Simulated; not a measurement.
Results of revPBE (plane waves, PAW) for hcp Co.

Numerical settings: plane-wave cutoff 520 eV, 30×30×16 k mesh (along the axes of the cell as run), Fermi–Dirac smearing 0.04 eV (set by the program), spin-polarised with parallel moments, scalar-relativistic PAW data made under PBE.

Computed at the level's own relaxed cell.

```yaml
crystal:
  lattice:
    - [2.51011, 0.00000, 0.00000]
    - [-1.25506, 2.17382, 0.00000]
    - [0.00000, 0.00000, 4.06060]
  atoms:
    - { symbol: Co, position: [0.66667, 0.33333, 0.75000] }
    - { symbol: Co, position: [0.33333, 0.66667, 0.25000] }
```

Give the elastic tensor (Voigt notation, GPa, ions relaxed, in the Cartesian axes of the cell as printed).


```
  324.7   159.0   103.2     0.0     0.0     0.0
  159.0   324.7   103.2     0.0     0.0     0.0
  103.2   103.2   376.0     0.0     0.0     0.0
    0.0     0.0     0.0    91.6     0.0     0.0
    0.0     0.0     0.0     0.0    91.6     0.0
    0.0     0.0     0.0     0.0     0.0    82.8
```

Measured, for comparison: elastic constant C11 306 GPa, elastic constant C12 165 GPa, elastic constant C44 75 GPa, elastic constant C33 357 GPa, elastic constant C13 102 GPa (temperature not stated, not corrected to a static lattice; as tabulated in Steinle-Neumann et al. (1999), arXiv:cond-mat/9904431). Computed (rounded) less measured: elastic constant C11 +6 %, elastic constant C12 -4 %, elastic constant C44 +22 %, elastic constant C33 +5 %, elastic constant C13 +1 %. A static lattice is as a rule a little smaller and stiffer than an uncorrected measurement, which narrows the difference in the elastic constant C11, elastic constant C33 and would widen misses of the other sign.

The computed numbers hold no vibrational or temperature effects.

The program is a first-principles code.
